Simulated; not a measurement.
**SiS (triplet): correlated methods under varied settings**

Aim: run SiS (triplet) at one geometry under a spread of methods and options, and see what each costs and gives.

The runs use an electronic-structure code, Gaussian basis; the settings change from run to run.

11 further runs of the same task are left out: 5 that didn't finish, 6 set aside as unsound or not needed.

## 1. The system

The geometry is a PBE0/def2-TZVP stationary point (not a proven minimum) of the parent state, kept for this charge and spin.

2 atoms, charge 0, spin multiplicity 3.

Atoms are counted from 1 here; the program's logs count them from 0.

Bond lengths: Si1–S2 1.930 Å.

## 2. CASSCF(2,8)/6-31G

in.yaml reads:

```yaml
crystal:
  periodic: [false, false, false]
  atoms:
    - {symbol: Si, position_ang: [0.000000, 0.000000, 0.000000]}
    - {symbol: S, position_ang: [0.000000, 0.000000, 1.930000]}
basis:
  gaussian: {orbitals: 6-31G}
magnetization: {spin_polarized: false, initial_magnetization: 2}
correlation: {active_space: {window: {electrons: 2, orbitals: 8}, states: [{multiplicity: 3, weights: [1, 1, 0.5]}], root: 2}}
output: {forces: true}
```

On the command line:

```
dft run in.yaml --threads 1 --pin off --events-out ev --progress --plain --max-ram 2393MiB
```

Log:

```text
Functional definition: HF
  name "HF"
  cite "Fock, Z. Phys. 61, 126 (1930) doi:10.1007/BF01340294"
  parent pbe
  exchange = exact_x
  correlation = 0
497 factors; integrals over basis functions are off by at most 4.3e-8 eV
mean field evaluation 1: about -18673.5582 eV, gradient 1.2e1 eV
mean field evaluation 2: about -18673.5619 eV, gradient 1.2e1 eV
mean field evaluation 4: about -18674.4598 eV, gradient 1.6e0 eV
mean field evaluation 8: about -18674.5277 eV, gradient 1.8e-1 eV
mean field evaluation 16: about -18674.6196 eV, gradient 1.6e0 eV
mean field evaluation 32: about -18674.2605 eV, gradient 7.0e-2 eV
mean field evaluation 64: about -18674.6441 eV, gradient 2.6e-4 eV
mean field evaluation 96: about -18674.2620 eV, gradient 3.1e-3 eV
mean field -18674.64414242 eV, -686.2805141054 hartree, gradient 2.6e-6 eV, S^2 2.000000; 11 other end points of the search recorded, 0 dependent functions left out
reference -18674.64414242 eV, -686.2805141054 hartree; 16, 14 occupied and 10, 12 virtual orbitals, 497 factors
state -18674.50317736 eV, -686.2753337352 hartree
state -18674.50317736 eV, -686.2753337352 hartree
state -18669.91649872 eV, -686.1067764040 hartree
the orbitals are reached from a further start. From the first start the search ends at -18673.53532335 eV, -686.2397657564 hartree
the calculation of the forces begins
Total energy: -18669.91649872 eV, -686.1067764040 hartree
Atom 0 at     0.000000     0.000000     0.000000 Å, force    -0.000000    -0.000000    -6.292602 eV/Å
Atom 1 at     0.000000     0.000000     1.930000 Å, force     0.000000     0.000000     6.292602 eV/Å
Dipole moment:    -0.000000    -0.000000    -0.297539 e Å
```

It took 23 s on 1 thread of AMD EPYC, shared host.

From the report: 64 determinants; active occupations (of the averaged states) 1.00, 0.40, 0.40, 0.20, 0.00, 0.00, 0.00, 0.00.

## 3. MRCISD+Q(relaxed)(4,4)/6-31G

in.yaml reads:

```yaml
crystal:
  periodic: [false, false, false]
  atoms:
    - {symbol: Si, position_ang: [0.000000, 0.000000, 0.000000]}
    - {symbol: S, position_ang: [0.000000, 0.000000, 1.930000]}
basis:
  gaussian: {orbitals: 6-31G}
magnetization: {spin_polarized: false, initial_magnetization: 2}
correlation: {method: fic_mrcisd_q_relaxed, electrons: outside_noble_gas, active_space: {window: {electrons: 4, orbitals: 4}, states: [{multiplicity: 3, weights: [0.5, 0.5, 0.5]}]}}
accuracy: high
scf: {lower_state_search: full}
```

Same command.

Log:

```text
Functional definition: HF
  name "HF"
  cite "Fock, Z. Phys. 61, 126 (1930) doi:10.1007/BF01340294"
  parent pbe
  exchange = exact_x
  correlation = 0
512 factors; integrals over basis functions are off by at most 3.2e-9 eV
mean field evaluation 1: about -18673.5571 eV, gradient 1.2e1 eV
mean field evaluation 2: about -18673.5623 eV, gradient 1.2e1 eV
mean field evaluation 4: about -18674.4597 eV, gradient 1.6e0 eV
mean field evaluation 8: about -18674.5277 eV, gradient 1.8e-1 eV
mean field evaluation 16: about -18674.6196 eV, gradient 1.6e0 eV
mean field evaluation 32: about -18674.2605 eV, gradient 2.2e-8 eV
mean field evaluation 64: about -18674.5292 eV, gradient 1.1e-5 eV
mean field evaluation 96: about -18674.6321 eV, gradient 1.1e0 eV
mean field evaluation 128: about -18674.2609 eV, gradient 3.5e-3 eV
mean field evaluation 160: about -18674.2535 eV, gradient 2.3e-1 eV
mean field evaluation 192: about -18674.1096 eV, gradient 4.6e0 eV
mean field -18674.64414243 eV, -686.2805141059 hartree, gradient 1.5e-8 eV, S^2 2.000000; 16 other end points of the search recorded, 0 dependent functions left out
reference -18674.64414243 eV, -686.2805141059 hartree; 16, 14 occupied and 10, 12 virtual orbitals, 512 factors
state -18674.81371618 eV, -686.2867458261 hartree
state -18674.79111170 eV, -686.2859151269 hartree
state -18674.46327010 eV, -686.2738671702 hartree
contracted CI cycle   1: correlation 0.00000000 eV, 0.0000000000 hartree, residual 9.10e0 eV
contracted CI cycle   2: correlation -2.01231991 eV, -0.0739513926 hartree, residual 2.17e0 eV
contracted CI cycle   3: correlation -2.24754068 eV, -0.0825955964 hartree, residual 1.16e0 eV
contracted CI cycle   4: correlation -2.30866992 eV, -0.0848420546 hartree, residual 4.76e-1 eV
contracted CI cycle   5: correlation -2.31794887 eV, -0.0851830497 hartree, residual 1.97e-1 eV
contracted CI cycle   6: correlation -2.31942672 eV, -0.0852373599 hartree, residual 8.52e-2 eV
contracted CI cycle   7: correlation -2.31971297 eV, -0.0852478792 hartree, residual 3.59e-2 eV
contracted CI cycle   8: correlation -2.31976384 eV, -0.0852497488 hartree, residual 1.36e-2 eV
contracted CI cycle   9: correlation -2.31977012 eV, -0.0852499795 hartree, residual 4.07e-3 eV
contracted CI cycle  10: correlation -2.31977067 eV, -0.0852499998 hartree, residual 1.19e-3 eV
contracted CI cycle  11: correlation -2.31977072 eV, -0.0852500016 hartree, residual 3.88e-4 eV
contracted CI cycle  12: correlation -2.31977073 eV, -0.0852500019 hartree, residual 1.52e-4 eV
contracted CI cycle  13: correlation -2.31977073 eV, -0.0852500019 hartree, residual 5.07e-5 eV
contracted CI cycle  14: correlation -2.31977073 eV, -0.0852500019 hartree, residual 1.84e-5 eV
contracted CI cycle  15: correlation -2.31977073 eV, -0.0852500019 hartree, residual 6.38e-6 eV
contracted CI cycle  16: correlation -2.31977073 eV, -0.0852500019 hartree, residual 1.76e-6 eV
contracted CI cycle  17: correlation -2.31977073 eV, -0.0852500019 hartree, residual 4.73e-7 eV
contracted CI cycle  18: correlation -2.31977073 eV, -0.0852500019 hartree, residual 1.26e-7 eV
state -18674.81371618 eV, -686.2867458261 hartree; corrected -18677.39536907 eV, -686.3816198201 hartree
contracted CI cycle   1: correlation 0.00000000 eV, 0.0000000000 hartree, residual 8.52e0 eV
contracted CI cycle   2: correlation -1.69569632 eV, -0.0623156905 hartree, residual 1.76e0 eV
contracted CI cycle   3: correlation -1.81768302 eV, -0.0667986190 hartree, residual 7.95e-1 eV
contracted CI cycle   4: correlation -1.84413932 eV, -0.0677708700 hartree, residual 3.21e-1 eV
contracted CI cycle   5: correlation -1.85106478 eV, -0.0680253759 hartree, residual 2.04e-1 eV
contracted CI cycle   6: correlation -1.85427745 eV, -0.0681434394 hartree, residual 1.57e-1 eV
contracted CI cycle   7: correlation -1.85537282 eV, -0.0681836935 hartree, residual 7.07e-2 eV
contracted CI cycle   8: correlation -1.85554117 eV, -0.0681898802 hartree, residual 2.09e-2 eV
contracted CI cycle   9: correlation -1.85555563 eV, -0.0681904118 hartree, residual 6.02e-3 eV
contracted CI cycle  10: correlation -1.85555685 eV, -0.0681904567 hartree, residual 1.89e-3 eV
contracted CI cycle  11: correlation -1.85555696 eV, -0.0681904606 hartree, residual 4.85e-4 eV
contracted CI cycle  12: correlation -1.85555697 eV, -0.0681904608 hartree, residual 1.35e-4 eV
contracted CI cycle  13: correlation -1.85555697 eV, -0.0681904609 hartree, residual 3.52e-5 eV
contracted CI cycle  14: correlation -1.85555697 eV, -0.0681904609 hartree, residual 1.08e-5 eV
contracted CI cycle  15: correlation -1.85555697 eV, -0.0681904609 hartree, residual 6.26e-6 eV
contracted CI cycle  16: correlation -1.85555697 eV, -0.0681904609 hartree, residual 4.92e-6 eV
contracted CI cycle  17: correlation -1.85555697 eV, -0.0681904609 hartree, residual 2.26e-6 eV
contracted CI cycle  18: correlation -1.85555697 eV, -0.0681904609 hartree, residual 8.73e-7 eV
contracted CI cycle  19: correlation -1.85555697 eV, -0.0681904609 hartree, residual 3.40e-7 eV
contracted CI cycle  20: correlation -1.85555697 eV, -0.0681904609 hartree, residual 1.03e-7 eV
state -18674.79111170 eV, -686.2859151269 hartree; corrected -18676.80565957 eV, -686.3599483958 hartree
contracted CI cycle   1: correlation 0.00000000 eV, 0.0000000000 hartree, residual 8.50e0 eV
contracted CI cycle   2: correlation -1.65650426 eV, -0.0608754088 hartree, residual 1.74e0 eV
contracted CI cycle   3: correlation -1.76260128 eV, -0.0647744022 hartree, residual 7.59e-1 eV
contracted CI cycle   4: correlation -1.78276650 eV, -0.0655154605 hartree, residual 2.50e-1 eV
contracted CI cycle   5: correlation -1.78559800 eV, -0.0656195161 hartree, residual 1.08e-1 eV
contracted CI cycle   6: correlation -1.78643718 eV, -0.0656503554 hartree, residual 7.81e-2 eV
contracted CI cycle   7: correlation -1.78690041 eV, -0.0656673787 hartree, residual 6.00e-2 eV
contracted CI cycle   8: correlation -1.78707840 eV, -0.0656739199 hartree, residual 3.03e-2 eV
contracted CI cycle   9: correlation -1.78711060 eV, -0.0656751033 hartree, residual 1.09e-2 eV
contracted CI cycle  10: correlation -1.78711531 eV, -0.0656752764 hartree, residual 4.89e-3 eV
contracted CI cycle  11: correlation -1.78711629 eV, -0.0656753122 hartree, residual 2.09e-3 eV
contracted CI cycle  12: correlation -1.78711645 eV, -0.0656753182 hartree, residual 7.49e-4 eV
contracted CI cycle  13: correlation -1.78711647 eV, -0.0656753189 hartree, residual 2.95e-4 eV
contracted CI cycle  14: correlation -1.78711647 eV, -0.0656753191 hartree, residual 1.25e-4 eV
contracted CI cycle  15: correlation -1.78711647 eV, -0.0656753191 hartree, residual 6.01e-5 eV
contracted CI cycle  16: correlation -1.78711647 eV, -0.0656753191 hartree, residual 2.22e-5 eV
contracted CI cycle  17: correlation -1.78711647 eV, -0.0656753191 hartree, residual 7.30e-6 eV
contracted CI cycle  18: correlation -1.78711647 eV, -0.0656753191 hartree, residual 2.96e-6 eV
contracted CI cycle  19: correlation -1.78711647 eV, -0.0656753191 hartree, residual 1.18e-6 eV
state -18674.46327010 eV, -686.2738671702 hartree; corrected -18676.35744520 eV, -686.3434768215 hartree
Total energy: -18676.85282462 eV, -686.3616816791 hartree
```

Run time: 6.5 s. Hardware: 1 thread of AMD EPYC, shared host.

From the report: 10 determinants; active occupations (of the averaged states) 1.64, 1.25, 0.68, 0.43.

## 4. MP2 on ROHF/def2-SVP

in.yaml reads:

```yaml
crystal:
  periodic: [false, false, false]
  atoms:
    - {symbol: Si, position_ang: [0.000000, 0.000000, 0.000000]}
    - {symbol: S, position_ang: [0.000000, 0.000000, 1.930000]}
basis:
  gaussian: {orbitals: def2-SVP}
magnetization: {spin_polarized: false, initial_magnetization: 2}
correlation: {method: mp2, electrons: valence}
```

Launched as before.

Log:

```text
Functional definition: HF
  name "HF"
  cite "Fock, Z. Phys. 61, 126 (1930) doi:10.1007/BF01340294"
  parent pbe
  exchange = exact_x
  correlation = 0
324 factors; integrals over basis functions are off by at most 1.1e-3 eV
mean field evaluation 1: about -18670.0657 eV, gradient 1.1e1 eV
mean field evaluation 2: about -18670.0679 eV, gradient 1.1e1 eV
mean field evaluation 4: about -18670.8668 eV, gradient 2.0e0 eV
mean field evaluation 8: about -18670.9835 eV, gradient 2.2e-1 eV
mean field evaluation 16: about -18671.1148 eV, gradient 7.1e-2 eV
mean field evaluation 32: about -18671.1149 eV, gradient 4.9e-5 eV
mean field evaluation 64: about -18670.7052 eV, gradient 3.4e-1 eV
mean field evaluation 96: about -18670.7055 eV, gradient 9.5e-3 eV
mean field -18671.11488885 eV, -686.1508164289 hartree, gradient 8.2e-7 eV, S^2 2.000000; 11 other end points of the search recorded, 0 dependent functions left out
mean field evaluation 128: about -18671.1070 eV, gradient 3.1e-1 eV
mean field evaluation 160: about -18670.9057 eV, gradient 1.4e0 eV
mean field evaluation 192: about -18670.9742 eV, gradient 9.4e-2 eV
mean field evaluation 224: about -18671.2632 eV, gradient 1.2e0 eV
10 core orbitals not correlated: weight in the atoms' cores, before any rotation towards them, 1.000 or more for the frozen orbitals, at most 0.000 for the correlated occupied ones
reference -18671.11488885 eV, -686.1508164289 hartree; 6, 4 occupied and 20, 22 virtual orbitals, 324 factors
second order -4.40759758 eV of doubles, -0.13422696 eV of singles
Total energy: -18675.65671339 eV, -686.3177254024 hartree
```

Run time: 8.5 s. Hardware: 1 thread of AMD EPYC, shared host.

## 5. CCSD/cc-pVTZ

in.yaml reads:

```yaml
crystal:
  periodic: [false, false, false]
  atoms:
    - {symbol: Si, position_ang: [0.000000, 0.000000, 0.000000]}
    - {symbol: S, position_ang: [0.000000, 0.000000, 1.930000]}
basis:
  gaussian: {orbitals: cc-pVTZ}
magnetization: {spin_polarized: true, initial_magnetization: 2}
hamiltonian: {xc: {name: r2SCAN}}
correlation: {method: ccsd, electrons: valence}
scf: {lower_state_search: full}
```

The command is unchanged.

Log:

```text
Functional definition: r2SCAN
  name "r2SCAN"
  cite "Furness, Kaplan, Ning, Perdew & Sun, J. Phys. Chem. Lett. 11, 8208 (2020) doi:10.1021/acs.jpclett.0c02405"
  cite "Furness, Kaplan, Ning, Perdew & Sun, J. Phys. Chem. Lett. 11, 9248 (2020) doi:10.1021/acs.jpclett.0c03077"
  parent r2scan
  parameter k0 = 0.174
  parameter k1 = 0.065
  parameter a1 = 4.9479
  exchange = r2scan_x(k0 = k0, k1 = k1, a1 = a1)
  correlation = r2scan_c
405 factors; integrals over basis functions are off by at most 1.1e-3 eV
mean field evaluation 1: about -18707.5506 eV, gradient 1.5e1 eV
mean field evaluation 2: about -18707.5469 eV, gradient 1.5e1 eV
mean field evaluation 4: about -18708.5300 eV, gradient 9.1e0 eV
mean field evaluation 8: about -18709.1929 eV, gradient 3.3e-1 eV
mean field evaluation 16: about -18709.1938 eV, gradient 2.0e-4 eV
mean field evaluation 32: about -18708.3150 eV, gradient 6.2e-6 eV
mean field evaluation 64: about -18709.1878 eV, gradient 3.8e-1 eV
mean field evaluation 96: about -18709.1471 eV, gradient 2.2e0 eV
mean field evaluation 128: about -18709.1901 eV, gradient 4.3e-1 eV
mean field evaluation 160: about -18690.6486 eV, gradient 2.5e1 eV
mean field evaluation 192: about -18709.0360 eV, gradient 4.0e0 eV
mean field evaluation 224: about -18709.1938 eV, gradient 1.0e-3 eV
mean field evaluation 256: about -18689.3798 eV, gradient 5.2e1 eV
mean field evaluation 288: about -18709.1938 eV, gradient 5.1e-3 eV
mean field evaluation 320: about -18709.1938 eV, gradient 1.0e-6 eV
mean field evaluation 352: about -18709.1934 eV, gradient 1.1e-1 eV
mean field -18709.19384975 eV, -687.5501924312 hartree, gradient 7.1e-6 eV, S^2 2.011164; 22 other end points of the search recorded, 0 dependent functions left out
10 core orbitals not correlated: weight in the atoms' cores, before any rotation towards them, 1.000 or more for the frozen orbitals, at most 0.000 for the correlated occupied ones
reference -18677.64077575 eV, -686.3906383491 hartree; 6, 4 occupied and 52, 54 virtual orbitals, 405 factors
second order -6.82989189 eV of doubles, -0.19382296 eV of singles
cycle   1  -6.99832461 eV  change    1.8e-2 eV  update   9.8e-2
cycle   2  -7.22108268 eV  change   -2.2e-1 eV  update   3.8e-2
cycle   3  -7.29629015 eV  change   -7.5e-2 eV  update   1.5e-2
cycle   4  -7.29700777 eV  change   -7.2e-4 eV  update   5.2e-3
cycle   5  -7.29678146 eV  change    2.3e-4 eV  update   2.8e-3
cycle   6  -7.29657688 eV  change    2.0e-4 eV  update   1.0e-3
cycle   7  -7.29685739 eV  change   -2.8e-4 eV  update   4.2e-4
cycle   8  -7.29701559 eV  change   -1.6e-4 eV  update   1.9e-4
cycle   9  -7.29698700 eV  change    2.9e-5 eV  update   8.7e-5
cycle  10  -7.29700385 eV  change   -1.7e-5 eV  update   3.5e-5
cycle  11  -7.29701610 eV  change   -1.2e-5 eV  update   1.4e-5
cycle  12  -7.29701181 eV  change    4.3e-6 eV  update   6.9e-6
Total energy: -18684.93778756 eV, -686.6587985872 hartree
```

Run time: 42 s. Hardware: 1 thread of AMD EPYC, shared host.

From the report: ⟨S²⟩ of the determinant 2.011 (pure triplet: 2.00); correlation -7.2970 eV; T1 0.010; largest double amplitude 0.07. The orbitals are Kohn-Sham ones, so correlation energy and T1 don't compare with those on Hartree-Fock orbitals.

## 6. NEVPT2(2,3)/cc-pVDZ

in.yaml reads:

```yaml
crystal:
  periodic: [false, false, false]
  atoms:
    - {symbol: Si, position_ang: [0.000000, 0.000000, 0.000000]}
    - {symbol: S, position_ang: [0.000000, 0.000000, 1.930000]}
basis:
  gaussian: {orbitals: cc-pVDZ}
magnetization: {spin_polarized: false, initial_magnetization: 2}
correlation: {method: sc_nevpt2, electrons: all, active_space: {window: {electrons: 2, orbitals: 3}}}
```

Same command.

Log:

```text
Functional definition: HF
  name "HF"
  cite "Fock, Z. Phys. 61, 126 (1930) doi:10.1007/BF01340294"
  parent pbe
  exchange = exact_x
  correlation = 0
377 factors; integrals over basis functions are off by at most 8.6e-4 eV
mean field evaluation 1: about -18676.1114 eV, gradient 1.1e1 eV
mean field evaluation 2: about -18676.1166 eV, gradient 1.1e1 eV
mean field evaluation 4: about -18676.9642 eV, gradient 2.0e0 eV
mean field evaluation 8: about -18677.0921 eV, gradient 2.3e-1 eV
mean field evaluation 16: about -18677.1341 eV, gradient 2.0e0 eV
mean field evaluation 32: about -18676.7569 eV, gradient 1.2e-6 eV
mean field evaluation 64: about -18677.0982 eV, gradient 1.3e-2 eV
mean field evaluation 96: about -18677.0914 eV, gradient 6.7e-1 eV
mean field evaluation 128: about -18676.7569 eV, gradient 2.6e-3 eV
mean field -18677.16663338 eV, -686.3732139387 hartree, gradient 1.4e-6 eV, S^2 2.000000; 12 other end points of the search recorded, 0 dependent functions left out
reference -18677.16663338 eV, -686.3732139387 hartree; 16, 14 occupied and 20, 22 virtual orbitals, 377 factors
state -18677.16663338 eV, -686.3732139386 hartree
state -18677.16663338 eV, -686.3732139386 hartree; corrected -18682.14982064 eV, -686.5563426926 hartree
state -18677.09360338 eV, -686.3705301355 hartree
state -18677.09360338 eV, -686.3705301355 hartree; corrected -18682.44690159 eV, -686.5672602162 hartree
state -18677.09360338 eV, -686.3705301355 hartree; corrected -18682.44690159 eV, -686.5672602162 hartree
WARN: 1 active orbitals are nearly empty or full. The corrections depend on them more than the energy does, and are more stable in an active space without them
WARN: the results are in doubt because another end's mean lies 0.073 eV lower, and its corrected mean 0.297 eV higher
Total energy: -18682.44690159 eV, -686.5672602162 hartree
In doubt: another end's mean lies 0.073 eV lower, and its corrected mean 0.297 eV higher
```

Wall time 7.5 s (1 thread of AMD EPYC, shared host).

From the report: 2 determinants; active occupations 1.00, 1.00, 0.00. Mind the lines of doubt at the end of the log.

[end of part 1 of 2]
